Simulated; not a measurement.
System: In2HgTe4 (I-4, No. 82). Method: LDA (plane waves, PAW).

Run with plane-wave cutoff 520 eV, 8×8×8 k mesh, Fermi–Dirac smearing 0.01 eV, scalar-relativistic PAW data made under PBE.

Cell (measured lattice):

Space group I-4 (No. 82); a = 6.1860 Å, b = 6.1860 Å, c = 12.3700 Å, α = 90.00°, β = 90.00°, γ = 90.00°

```
atom  site  symmetry       x       y       z
----  ----  --------  ------  ------  ------
In      2c      -4..  0.0000  0.5000  0.2500
Hg      2a      -4..  0.0000  0.0000  0.0000
Te      8g         1  0.2700  0.2300  0.1350
In      2b      -4..  0.0000  0.0000  0.5000
```
(The calculation used a cell of 7 atoms; values per cell refer to that cell.)

Task: What does this level give for the band gap?

Result: 
- band gap = 0.58 eV

Measured, for comparison: band gap 0.86 eV (temperature not stated, not corrected to a static lattice; as tabulated in Kim et al. (2020), doi:10.1038/s41597-020-00723-8).

Note: cell and atoms aren't relaxed at this level (largest force component 0.29 eV/Å, pressure 0.9 GPa).

Spin–orbit coupling is not included; with these elements it can move the gap by several tenths of an eV or more.

The computed numbers hold no vibrational or temperature effects.

The result took very roughly 4 core-minutes.

The program is a quantum-chemistry and plane-wave code.
